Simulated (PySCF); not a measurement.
# 1,4-butanediol (C4H10O2): NMR shifts, electronic excitations and K edges in gas and solvents

Aim: compute the NMR shifts, electronic excitations and K edges of 1,4-butanediol (C4H10O2) (`OCCCCO`), and see what a dielectric continuum does where one was used.

Programs: PySCF 2.14.0, with density-fitted response routines of our own. Each step states its level of theory. These are calculated values for one molecule, in the gas phase or a continuum, unless marked as measured. Atoms are numbered from 0 throughout.

**The experiment to reproduce.**

From Muller, Mokrushina, Arlt, J. Chem. Eng. Data 57 (2012) 1231, supporting information: dipole moment (phase not stated) 3.93 D.

The results are compared with them further down.

### 1 The molecule as given

16 atoms, charge 0, multiplicity 1; geometry from: GFN2-xTB. The atoms were then displaced at random by about 0.01 Å, so the start is not that level's minimum.

Bonds of the start (Å): O0–C1 1.40, C1–C2 1.54, C2–C3 1.50, C3–C4 1.56, C4–O5 1.42, O0–H6 0.96, C1–H7 1.11, C1–H8 1.07, C2–H9 1.08, C2–H10 1.11, C3–H11 1.08, C3–H12 1.13, C4–H13 1.09, C4–H14 1.08, O5–H15 0.97.

### 2 Relaxing the molecule at PBE0-D3(BJ)/def2-SVP

What the job is given:

```
{"job": {"xc": "PBE0", "basis": "def2-SVP", "d3": "d3bj", "grid": 1, "shake": 0.01, "kind": "geom"}, "charge": 0, "multiplicity": 1}
O      2.311750     0.688070    -0.134100
C      1.621230    -0.488670    -0.458290
C      0.475360    -0.817830     0.511940
C     -0.534520     0.282110     0.591110
C     -1.458910     0.331400    -0.660010
O     -2.500730     1.282560    -0.526400
H      2.615280     0.658940     0.771760
H      2.354730    -1.317690    -0.483860
H      1.233660    -0.335620    -1.445120
H      0.035970    -1.762390     0.229290
H      0.918690    -0.957810     1.525140
H     -0.076880     1.249940     0.730680
H     -1.230980     0.109970     1.458460
H     -1.883800    -0.659350    -0.852080
H     -0.885110     0.655090    -1.516320
H     -3.014790     1.078900     0.268530
```

On the command line:

```bash
$ OMP_NUM_THREADS=1 python probes_run.py task.json out
```

This one command runs all jobs of the session in turn.

The program printed:

```text
step   0  E = -308.29960408  max force = 0.044441
step   1  E = -308.30454178  max force = 0.006612
step   2  E = -308.30496678  max force = 0.001657
step   3  E = -308.30501027  max force = 0.000875
step   4  E = -308.30504166  max force = 0.001015
step   5  E = -308.30505857  max force = 0.001144
step   6  E = -308.30506176  max force = 0.000662
step   7  E = -308.30506001  max force = 0.000274
optimisation converged
```

Run time: 36 s. Hardware: 1 thread of Intel Xeon 6975P-C, shared host; peak memory 0.53 GiB.

Along the way:

```csv
step,energy from step 0 (eV),largest force component (eV/Å)
0,0.0000,2.2852
1,-0.1344,0.3400
2,-0.1459,0.0852
3,-0.1471,0.0450
4,-0.1480,0.0522
5,-0.1484,0.0588
6,-0.1485,0.0340
7,-0.1485,0.0141
```

Distances of close pairs at the start and the end, largest changes first:

```csv
bond,before (Å),after (Å),change (Å)
C3–C4,1.556,1.520,-0.036
C1–H8,1.071,1.102,+0.031
C2–C3,1.495,1.523,+0.028
C2–H9,1.079,1.105,+0.026
C3–H11,1.080,1.102,+0.022
C4–H14,1.080,1.101,+0.021
C3–H12,1.126,1.105,-0.020
C4–H13,1.095,1.112,+0.017
```

The final coordinates are the input of the step that follows.

```csv
at the end point,value
point group (found at 0.08 Å tolerance),C1
"rotational constants (GHz, main isotopes)","6.943, 1.684, 1.551"
dipole moment (D),3.13
```

### 3 NMR shieldings: PBE0/pcSseg-1 in chloroform

What the job is given:

```
{"job": {"kind": "nmr", "xc": "PBE0", "basis": "pcSseg-1", "solvent": "chloroform", "pop": true}, "charge": 0, "multiplicity": 1}
O      2.189637     0.775196     0.061430
C      1.655010    -0.487323    -0.235360
C      0.424240    -0.829202     0.595399
C     -0.677234     0.221783     0.542614
C     -1.325508     0.382510    -0.823105
O     -2.350475     1.337876    -0.829145
H      2.446495     0.779682     0.989690
H      2.409319    -1.290998    -0.116845
H      1.398543    -0.463271    -1.306813
H      0.037427    -1.809005     0.261765
H      0.734027    -0.974839     1.646190
H     -0.272333     1.199628     0.849557
H     -1.462218    -0.041426     1.275085
H     -1.682238    -0.607039    -1.182257
H     -0.581406     0.731914    -1.556050
H     -2.999700     1.078263    -0.167336
```

Method: GIAO PBE0/pcSseg-1 NMR shielding, non-relativistic, IEF-PCM chloroform.

The program printed:

```text
coarse grid: 12720 points
cycle   1  E = -308.3224105229  dE =  5.880e-01  |g| = 8.085e-01  |ddm| = 3.275e+00
cycle   2  E = -308.2370720493  dE =  8.534e-02  |g| = 1.082e+00  |ddm| = 1.395e+00
cycle   3  E = -308.4405784032  dE = -2.035e-01  |g| = 7.333e-02  |ddm| = 8.816e-01
cycle   4  E = -308.4414536906  dE = -8.753e-04  |g| = 3.373e-02  |ddm| = 7.500e-02
cycle   5  E = -308.4417264114  dE = -2.727e-04  |g| = 4.811e-03  |ddm| = 3.057e-02
cycle   6  E = -308.4417313859  dE = -4.975e-06  |g| = 7.479e-04  |ddm| = 3.959e-03
final grid: 120968 points
cycle   7  E = -308.4986223027  dE = -3.627e-05  |g| = 1.112e-02  |ddm| = 2.409e-02
cycle   8  E = -308.4986009186  dE =  2.138e-05  |g| = 1.542e-02  |ddm| = 1.845e-02
cycle   9  E = -308.4986476534  dE = -4.673e-05  |g| = 8.980e-04  |ddm| = 1.069e-02
cycle  10  E = -308.4986478106  dE = -1.572e-07  |g| = 1.926e-04  |ddm| = 8.173e-04
cycle  11  E = -308.4986478185  dE = -7.826e-09  |g| = 3.080e-05  |ddm| = 1.806e-04
cycle  12  E = -308.4986478187  dE = -1.988e-10  |g| = 8.634e-06  |ddm| = 3.431e-05
converged SCF energy = -308.4986478187

GIAO shielding tensors (ppm)
atom      isotropic    diamagn.    paramagn.     s11        s22        s33       span
  0 O      309.934     390.292     -80.357    259.156    295.575    375.071    115.916
  1 C      123.207     242.765    -119.558     93.569    112.789    163.262     69.692
  2 C      153.473     249.182     -95.709    144.160    150.281    165.978     21.818
  3 C      154.374     248.953     -94.579    131.288    155.239    176.594     45.305
  4 C      120.526     245.689    -125.163     87.021    112.360    162.197     75.176
  5 O      300.131     386.965     -86.833    266.641    300.399    333.354     66.713
  6 H       31.409      31.602      -0.192     23.012     27.652     43.564     20.552
  7 H       27.545      28.324      -0.779     22.157     27.318     33.160     11.002
  8 H       27.833      29.481      -1.649     24.067     27.660     31.771      7.704
  9 H       30.008      31.375      -1.367     25.948     28.653     35.424      9.476
 10 H       29.754      31.200      -1.446     25.143     28.393     35.725     10.583
 11 H       29.153      31.820      -2.667     25.319     29.773     32.366      7.048
 12 H       30.182      31.842      -1.660     25.623     29.657     35.264      9.641
 13 H       27.809      30.332      -2.523     22.655     29.171     31.602      8.947
 14 H       27.428      30.095      -2.667     22.139     29.153     30.991      8.853
 15 H       31.031      30.692       0.339     22.293     28.644     42.155     19.861
```

Wall time 12 s (1 thread of Intel Xeon 6975P-C, shared host); peak memory 0.84 GiB.

The references, computed at this level on geometries of the same kind, shield at (ppm): 1H TMS 31.25, 13C TMS 185.2, 17O H2O 341.0. Their shielding less the atom's gives the shift. The references are single molecules in the same continuum, so shifts against H2O, NH3, PH3, H3PO4 or CFCl3 are not on the usual liquid scales and can be off by tens of ppm. Atoms listed in one row are averaged.

```csv
atoms,environment,σ (ppm),δ (ppm)
"C1, C4",sp3 CH2 bonded to O,121.9,63.3
"C2, C3",sp3 CH2,153.9,31.2
"H7, H8, H13, H14",hydrogen on an sp3 CH2 bonded to O,27.65,3.59
"H9, H10, H11, H12",hydrogen on an sp3 CH2,29.77,1.47
"H6, H15",hydrogen on an alcohol oxygen,31.22,0.03
"O0, O5",alcohol oxygen,305.0,35.9
```

The run also stored atomic charges by several schemes (e):

```csv
atoms,Mulliken,IAO,Hirshfeld,ESP fit
"O0, O5",-0.48,-0.57,-0.24,-0.69
"C1, C4",0.06,-0.04,0.00,0.24
"C2, C3",-0.29,-0.27,-0.08,-0.10
```

Mayer bond orders: O0–C1 0.94, C1–C2 1.03, C2–C3 1.02, C3–C4 1.03, C4–O5 0.94.

### 4 Shielding tensors: PBE0/pcSseg-1 in tetrahydrofuran

Same as in step 3 but for these lines:

```diff
@@ -1,2 +1,2 @@
-{"job": {"kind": "nmr", "xc": "PBE0", "basis": "pcSseg-1", "solvent": "chloroform", "pop": true}, "charge": 0, "multiplicity": 1}
+{"job": {"kind": "nmr", "xc": "PBE0", "basis": "pcSseg-1", "solvent": "tetrahydrofuran", "pop": false}, "charge": 0, "multiplicity": 1}
 O      2.189637     0.775196     0.061430
```

Method: GIAO PBE0/pcSseg-1 NMR shielding, non-relativistic, IEF-PCM tetrahydrofuran.

The program printed:

```text
coarse grid: 12720 points
cycle   1  E = -308.3251563520  dE =  5.853e-01  |g| = 8.058e-01  |ddm| = 3.275e+00
cycle   2  E = -308.2420884774  dE =  8.307e-02  |g| = 1.074e+00  |ddm| = 1.370e+00
cycle   3  E = -308.4421789094  dE = -2.001e-01  |g| = 7.242e-02  |ddm| = 8.641e-01
cycle   4  E = -308.4430340023  dE = -8.551e-04  |g| = 3.321e-02  |ddm| = 7.369e-02
cycle   5  E = -308.4432986061  dE = -2.646e-04  |g| = 4.706e-03  |ddm| = 2.996e-02
cycle   6  E = -308.4433033687  dE = -4.763e-06  |g| = 7.510e-04  |ddm| = 3.824e-03
final grid: 120968 points
cycle   7  E = -308.5001835663  dE = -3.631e-05  |g| = 1.111e-02  |ddm| = 2.407e-02
cycle   8  E = -308.5001624784  dE =  2.109e-05  |g| = 1.537e-02  |ddm| = 1.837e-02
cycle   9  E = -308.5002088735  dE = -4.640e-05  |g| = 8.904e-04  |ddm| = 1.059e-02
cycle  10  E = -308.5002090282  dE = -1.547e-07  |g| = 1.896e-04  |ddm| = 8.033e-04
cycle  11  E = -308.5002090358  dE = -7.611e-09  |g| = 3.006e-05  |ddm| = 1.777e-04
cycle  12  E = -308.5002090360  dE = -1.892e-10  |g| = 8.712e-06  |ddm| = 3.332e-05
converged SCF energy = -308.5002090360

GIAO shielding tensors (ppm)
atom      isotropic    diamagn.    paramagn.     s11        s22        s33       span
  0 O      311.186     390.520     -79.334    260.693    297.071    375.795    115.102
  1 C      123.218     242.847    -119.630     93.503    112.763    163.387     69.884
  2 C      153.627     249.150     -95.523    144.246    150.515    166.121     21.875
  3 C      154.469     248.967     -94.497    131.423    155.260    176.724     45.301
  4 C      120.516     245.763    -125.247     86.989    112.287    162.273     75.283
  5 O      301.353     387.216     -85.862    268.120    301.935    334.005     65.884
  6 H       31.298      31.565      -0.267     22.874     27.482     43.538     20.665
  7 H       27.531      28.316      -0.784     22.140     27.302     33.151     11.011
  8 H       27.832      29.508      -1.675     24.064     27.661     31.772      7.708
  9 H       29.996      31.355      -1.358     25.919     28.635     35.435      9.517
 10 H       29.721      31.162      -1.441     25.102     28.353     35.710     10.608
 11 H       29.189      31.867      -2.678     25.358     29.811     32.398      7.040
 12 H       30.133      31.804      -1.671     25.564     29.600     35.235      9.670
 13 H       27.786      30.327      -2.541     22.628     29.145     31.585      8.957
 14 H       27.442      30.144      -2.702     22.144     29.159     31.022      8.878
 15 H       30.914      30.649       0.265     22.149     28.466     42.127     19.978
```

Run time: 11 s. Hardware: 1 thread of Intel Xeon 6975P-C, shared host; peak memory 0.89 GiB.

Key values: δ C1 63.4, C2 31.2, O0 35.5, H7 3.60, H9 1.48 ppm (means over like atoms).

### 5 Excited states and response: wB97X-D/def2-SVPD

Same as in step 4 but for these lines:

```diff
@@ -1,2 +1,2 @@
-{"job": {"kind": "nmr", "xc": "PBE0", "basis": "pcSseg-1", "solvent": "tetrahydrofuran", "pop": false}, "charge": 0, "multiplicity": 1}
+{"job": {"kind": "uv", "xc": "wB97X-D", "basis": "def2-SVPD", "dynamic": true, "nstates": 6, "ntriplets": 0}, "charge": 0, "multiplicity": 1}
 O      2.189637     0.775196     0.061430
```

With the program's defaults for keys left out, this is: TDDFT wB97X-D/def2-SVPD, vertical, gas phase, core orbitals frozen in the response.

The program printed:

```text
coarse grid: 12720 points
cycle   1  E = -308.3968968087  dE =  7.079e-01  |g| = 7.974e-01  |ddm| = 4.730e+00
cycle   2  E = -308.3728823635  dE =  2.401e-02  |g| = 9.198e-01  |ddm| = 1.621e+00
cycle   3  E = -308.5214418305  dE = -1.486e-01  |g| = 5.283e-02  |ddm| = 7.940e-01
cycle   4  E = -308.5220030165  dE = -5.612e-04  |g| = 1.943e-02  |ddm| = 9.878e-02
cycle   5  E = -308.5220953810  dE = -9.236e-05  |g| = 5.841e-03  |ddm| = 3.997e-02
cycle   6  E = -308.5221044079  dE = -9.027e-06  |g| = 6.900e-04  |ddm| = 1.133e-02
final grid: 120968 points
cycle   7  E = -308.5787893114  dE = -1.049e-04  |g| = 3.745e-03  |ddm| = 1.319e-01
cycle   8  E = -308.5787926571  dE = -3.346e-06  |g| = 2.716e-03  |ddm| = 1.791e-02
cycle   9  E = -308.5787943161  dE = -1.659e-06  |g| = 5.630e-04  |ddm| = 4.139e-03
cycle  10  E = -308.5787944117  dE = -9.556e-08  |g| = 3.186e-04  |ddm| = 1.946e-03
cycle  11  E = -308.5787944328  dE = -2.108e-08  |g| = 4.019e-05  |ddm| = 3.752e-04
cycle  12  E = -308.5787944338  dE = -1.060e-09  |g| = 1.035e-05  |ddm| = 1.703e-04
cycle  13  E = -308.5787944339  dE = -5.264e-11  |g| = 3.762e-06  |ddm| = 3.957e-05
converged SCF energy = -308.5787944339

Static polarisability (au): isotropic 60.208, principal 56.580 57.322 66.722

Singlet excitations
state   eV       nm        f      main configurations
  1   7.2896    170.1   0.00625   H->L+1 0.71, H->L 0.21
  2   7.3142    169.5   0.00592   H-1->L 0.73, H-1->L+1 0.12
  3   8.4364    147.0   0.03034   H->L 0.44, H->L+2 0.15, H->L+4 0.14
  4   8.5447    145.1   0.01561   H-1->L+2 0.66, H->L+2 0.10
  5   8.6139    143.9   0.04716   H->L+2 0.30, H-2->L 0.21, H-1->L+2 0.14
  6   8.7117    142.3   0.00128   H-2->L 0.39, H->L+3 0.11
```

Run time: 29 s. Hardware: 1 thread of Intel Xeon 6975P-C, shared host; peak memory 0.89 GiB.

The orbitals next to the gap, with their largest atomic shares:

```csv
orbital,eV,atoms
HOMO−3,-11.50,"O0 25 %, O5 16 %, C2 11 %"
HOMO−2,-10.79,"O5 16 %, C4 15 %, C3 11 %"
HOMO−1,-9.99,"O0 58 %, C1 15 %, C2 10 %"
HOMO,-9.80,"O5 57 %, C4 15 %, C3 10 %"
LUMO,2.10,"O0 18 %, C2 12 %, H6 11 %"
LUMO+1,2.47,"O5 30 %, H15 18 %, C4 9 %"
LUMO+2,2.77,"O0 16 %, H8 13 %, H9 10 %"
```

With each of the 6 states as a Gaussian band of 0.4 eV half-width at 1/e, the curve within the window shown has maxima at 170 nm (ε 490), 145 nm (ε 3,700) L/(mol cm). Beyond the last state computed it falls off for lack of states. The curve at chosen wavelengths:

nm, ε (L/mol/cm) and a bar:
```
      138       1057 ########
      140       1923 ################
      142       2854 #######################
      144       3514 #############################
      146       3650 ##############################
      147       3505 #############################
      149       2894 ########################
      151       2084 #################
      153       1327 ###########
      155        764 ######
      157        423 ###
      159        266 ##
      161        237 #
      162        253 ##
      164        321 ##
      166        402 ###
      168        466 ###
      170        493 ####
      172        475 ###
      174        421 ###
      176        343 ##
      177        302 ##
      179        220 #
      181        151 #
      183         97 
      185         58
```

Leading natural transition orbitals of singlet state 5: the hole lies on O5 49 %; H13 11 %; C3, C4 about 8 % each; the particle on H13, H14 about 17 % each; H6, H12 about 10 % each; H8, H11 about 9 % each.

Leading natural transition orbitals of singlet state 1: the hole lies on O5 65 %; H13 11 %; H15 7 %; the particle on H15 54 %; O5 13 %; H12, H13 about 11 % each.

Ground-state properties from the same run:

```csv
property,computed,measured
dipole moment (D),3.37,3.93
polarisability (Å³),8.92,–
HOMO–LUMO gap (eV),11.90,–
−ε(HOMO) (eV),9.80,–
C6 with itself (au),1706,–
```

Measured: unstated (gas or solution; conformer average); Muller, Mokrushina, Arlt, J. Chem. Eng. Data 57 (2012) 1231, supporting information.

The fields below are evaluated on a grid from the run's orbitals.

Frontier orbitals at wB97X-D/def2-SVPD, with the share of their density that lies nearest to each atom:

```csv
orbital,energy (eV),lies on
HOMO,-9.80,"O5 57 %; H13 12 %; C3, C4 about 8 % each"
LUMO,2.10,"H6 27 %; H10 13 %; H7, H12 about 9 % each"
```

ELF in a plane through or near 5 of the atoms.

Ten even steps from ' ' (0.00) to '@' (1.00):
```
                                                        
                                                        
                                                        
                    ::::      ......                    
                  ==%%@@==    ##@@**                    
                  **@@@@%%  ::@@@@%%..    ....          
                ..##@@@@@@  ==@@@@%%::  --++++::        
          ..--==++**%%@@##  ::%%%%**----**##**==        
          --**%%%%..****--    ==::%%==**####++::        
          --##%%%%--::%%**----####::==++****++..        
          ..==++**++%%%%**%%##**%%##--::**%%##--        
                  ..++++::@@##..**==    **%%##--        
                  --%%@@**##**##@@%%--  ..--==..        
                ::%%@@@@%%::--@@@@@@%%                  
                ==@@@@@@%%  ..@@@@@@@@::                
                ::%%@@@@++    **@@@@##..                
                  ..++==      ..====..                  
                                                        
                                                        
                                                        
```
The map spans 11.5 Å across and 8.4 Å up, centred on the molecule. Atoms in the plane (x, y in Å): C1 (-1.7, 0.5), C4 (1.5, 0.6), H8 (-1.2, 1.5), H10 (-1.2, -1.6), H12 (1.2, -1.5).

On the surface of density 0.002 e/bohr³ the electrostatic potential runs from -1.67 V near O5 to 2.18 V near H6.

(Part 1 of 2 ends here.)
